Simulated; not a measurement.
We consider chalcopyrite CdGeAs₂, described by BLYP (PAW).

Run with plane-wave cutoff 520 eV, 8×8×8 k mesh, Fermi–Dirac smearing 0.01 eV, scalar-relativistic PAW data made under PBE.

Cell (relaxed at this level):

Space group I-42d (No. 122); a = b = 6.1693 Å, c = 11.7779 Å, α = β = γ = 90.00°

```tsv
atom	site	symmetry	x	y	z
Cd	4a	-4..	0.0000	0.0000	0.0000
Ge	4b	-4..	0.0000	0.0000	0.5000
As	8d	.2.	0.2764	0.2500	0.1250
```
(The calculation used a cell of 8 atoms; values per cell refer to that cell.)

Estimate the bulk modulus, band gap, smallest direct gap on the k points sampled and pressure derivative B′ of the bulk modulus that the calculation returns.


- bulk modulus = 42.9 GPa
- band gap = 0.08 eV
- smallest direct gap on the k points sampled = 0.18 eV
- pressure derivative B′ of the bulk modulus = 4.7

Measured, for comparison: band gap 0.57 eV (temperature not stated, not corrected to a static lattice, direct; as tabulated in Rashkeev et al. (1999), arXiv:cond-mat/9809378); bulk modulus 69.9 GPa (temperature not stated, not corrected to a static lattice; as tabulated in Toher et al. (2017), arXiv:1611.05714). Computed (rounded) less measured: bulk modulus -39 %.

Note: the cell is over a tenth larger than the published one: the level's own overestimate first of all, though another phase or state, or a fault of the published cell, is possible; the bulk modulus comes from volumes at which shape and atoms were relaxed.

The computed gap is indirect: the conduction-band minimum lies at Γ, the valence-band maximum away from it. With so small a gap this suggests that BLYP inverts the band order at Γ, so that the 0.08 eV is probably not a reduced form of the measured direct gap. Spin–orbit coupling is not included; it can close the smallest gap.

Computed values are for the static lattice.
